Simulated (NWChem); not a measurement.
**CH2S (SMILES C=S): PBE0/def2-TZVPP**

Aim: the vertical singlet–triplet gap of CH2S at PBE0/def2-TZVPP, from 2 runs. 

The results are computed with NWChem 7.3.0.

1 further run of the same task is left out (set aside as unsound or not needed). Runs told in other sessions of the task aren't counted.

**What was measured.**

NIST CCCBDB quotes, for the gas: dipole moment 1.65 D.

How close the calculation comes is told below.

### Step 1. The system as given

CH2S has 4 atoms, charge 0, and is taken as a singlet. As SMILES, `C=S`. The shape is that of a PBE0-D4/def2-TZVP optimisation.

Bond lengths: C1–S2 1.599 Å, C1–H3 1.090 Å, C1–H4 1.090 Å. Angles: S2–C1–H3 122.2°, S2–C1–H4 122.2°, H3–C1–H4 115.6°.

### Step 2. Energy and forces at PBE0/def2-TZVPP

The input, ch2s.xyz:

```xyz
4
CH2S gradient
C     -0.096100    -0.033540    -0.040190
S      1.308390     0.456540     0.547110
H     -0.972060    -0.177290     0.593080
H     -0.240220    -0.245710    -1.100000
```

The input, run.py:

```python
from ase.io import read
from ase.calculators.nwchem import NWChem

mol = read('ch2s.xyz')

calc = NWChem(
    label='ch2s',
    theory='dft',
    memory='2200 mb',
    basis='def2-TZVPP',
    basispar='spherical bse',
    dft={'xc': 'pbe0', 'mult': '1', 'grid': 'fine', 'convergence': 'energy 1e-08', 'iterations': '100', 'mulliken': None},
)
mol.calc = calc

forces = mol.get_forces()
print("Total energy (eV):", round(mol.get_potential_energy(), 6))
print("forces (eV/A):")
for s, f in zip(mol.symbols, forces):
    print(f"{s:2s} {f[0]:10.5f} {f[1]:10.5f} {f[2]:10.5f}")
print("dipole (e A):", mol.get_dipole_moment().round(4))
```

Run with:

```
$ export ASE_NWCHEM_COMMAND="nwchem PREFIX.nwi > PREFIX.nwo"
$ python run.py
```

The log of the run:

```text
Total energy (eV): -11899.487673
forces (eV/A):
C    -0.02535   -0.00869   -0.01034
S    -0.00165   -0.00062   -0.00072
H     0.02180    0.00391   -0.01352
H     0.00519    0.00540    0.02458
dipole (e A): [-0.3159 -0.1102 -0.1321]
```

The calculator wrote ch2s.nwi:

```
title "ch2s"

permanent_dir ch2s

scratch_dir ch2s

start ch2s

geometry units angstrom nocenter noautosym noautoz
  C  -9.6100000000000005e-02 -3.3540000000000000e-02 -4.0189999999999997e-02
  S  1.3083899999999999e+00 4.5654000000000000e-01 5.4710999999999999e-01
  H  -9.7206000000000004e-01 -1.7729000000000000e-01 5.9308000000000005e-01
  H  -2.4021999999999999e-01 -2.4571000000000001e-01 -1.1000000000000001e+00
end

memory 2200 mb

basis spherical bse noprint
   * library def2-TZVPP
end

dft
  xc pbe0
  mult 1
  grid fine
  convergence energy 1e-08
  iterations 100
  mulliken
end

task dft gradient
```

ch2s.nwo, shortened:

```text
[...]
      One electron energy =     -691.598860599553
[... 1 line left out ...]
    Exchange-Corr. energy =      -31.624724287250
[... 6 lines left out ...]
                       DFT Final Molecular Orbital Analysis
[... 775 lines left out ...]
          Convergence on density requested:  1.00D-05
[...]
  wavefunction    = closed shell
                         DFT ENERGY GRADIENTS
    atom               coordinates                        gradient
                 x          y          z           x          y          z
   1 C      -0.181603  -0.063381  -0.075948    0.000493   0.000169   0.000201
   2 S       2.472499   0.862736   1.033888    0.000032   0.000012   0.000014
   3 H      -1.836927  -0.335030   1.120759   -0.000424  -0.000076   0.000263
   4 H      -0.453950  -0.464325  -2.078699   -0.000101  -0.000105  -0.000478
[...]
```

Wall time 17 s (1 thread of Intel Xeon 6975P-C (Granite Rapids), shared host); peak memory 0.13 GiB.

### Step 3. The triplet: a single-point energy at UPBE0/def2-TZVPP

The input, struct.xyz:

```xyz
4
CH2S PBE0
C     -0.096100    -0.033540    -0.040190
S      1.308390     0.456540     0.547110
H     -0.972060    -0.177290     0.593080
H     -0.240220    -0.245710    -1.100000
```

The input, struct.nw:

```
start struct
title "CH2S PBE0"
memory total 2200 mb

geometry units angstroms noautosym nocenter noautoz
  load format xyz struct.xyz
end

basis spherical bse
  * library def2-TZVPP
end

dft
  xc pbe0
  mult 3
  grid fine
  convergence energy 1e-08
  iterations 100
  mulliken
  print medium
end

task dft
```

Run with:

```
$ nwchem struct.nw > struct.out
```

The log of the run:

```text
[...]
          Wavefunction type:  spin polarized.
          No. of atoms     :     4
          No. of electrons :    24
[...]
          Charge           :     0
          Spin multiplicity:     3
[...]
          AO basis - number of functions:   101
[...]
              XC Information
              --------------
                         PBE0 Method XC Functional
                     Hartree-Fock (Exact) Exchange  0.250
          PerdewBurkeErnzerhof Exchange Functional  0.750
            Perdew 1991 LDA Correlation Functional  1.000 local
           PerdewBurkeErnz. Correlation Functional  1.000 non-local
[...]
 d= 0,ls=0.0,diis     1   -437.2121390227 -4.82D+02  2.32D-03  1.06D-01     2.7
[...]
 d= 0,ls=0.0,diis    11   -437.2373914653 -6.29D-09  2.40D-07  6.90D-10    17.7
[...]
         Total DFT energy =     -437.237391465328
      One electron energy =     -691.300583172711
           Coulomb energy =      240.690055359823
    Exchange-Corr. energy =      -31.655168794973
 Nuclear repulsion energy =       45.028305142534
[...]
      Total Density - Mulliken Population Analysis
     ---------------------------------------------
    Atom       Charge   Shell Charges
 -----------   ------   -------------------------------------------------------
    1 C    6     6.26   0.85  1.12  0.51  0.60  0.10  1.31  1.28  0.44  0.01  0.04  0.01
    2 S   16    15.96   2.01  0.48  1.48  1.13  0.75  4.18  1.67  0.92  2.21  0.98  0.00  0.05  0.10  0.01
    3 H    1     0.89   0.26  0.48  0.11  0.01  0.04  0.00
    4 H    1     0.89   0.26  0.48  0.11  0.01  0.04  0.00
[...]
      <S2> =      2.0087 (Exact =     2.0000)
[...]
```

Run time: 19 s. Hardware: 1 thread of Intel Xeon 6975P-C (Granite Rapids), shared host; peak memory 0.11 GiB.

### Step 4. What came out

At PBE0/def2-TZVPP:

| quantity | value |
| --- | --- |
| singlet: total energy | -437.29811 Eh |
| singlet: dipole moment | 1.73 D |
| singlet: HOMO energy | -6.69 eV |
| singlet: LUMO energy | -2.53 eV |
| singlet: HOMO–LUMO gap | 4.16 eV |
| singlet: largest force on an atom | 0.029 eV/Å |
| triplet: total energy | -437.23739 Eh |
| triplet: dipole moment | 0.63 D |
| triplet: HOMO energy (highest over α and β) | -5.03 eV |
| triplet: LUMO energy (lowest over α and β) | -4.15 eV |
| triplet: ⟨S²⟩ | 2.009 |
| vertical energy of the triplet above the singlet | 1.652 eV |

**Reading.** At this shape the triplet lies 1.65 eV (159 kJ/mol) above the singlet. Mulliken charges (singlet) run from -0.13 on S2 to +0.12 on H3; they depend strongly on the basis. At PBE0/def2-TZVPP: Experiment gives 1.65 D for the dipole moment (NIST CCCBDB), so the computed value is 0.08 D (5 %) too high. Mulliken charges (triplet) run from -0.26 on C1 to +0.11 on H3.
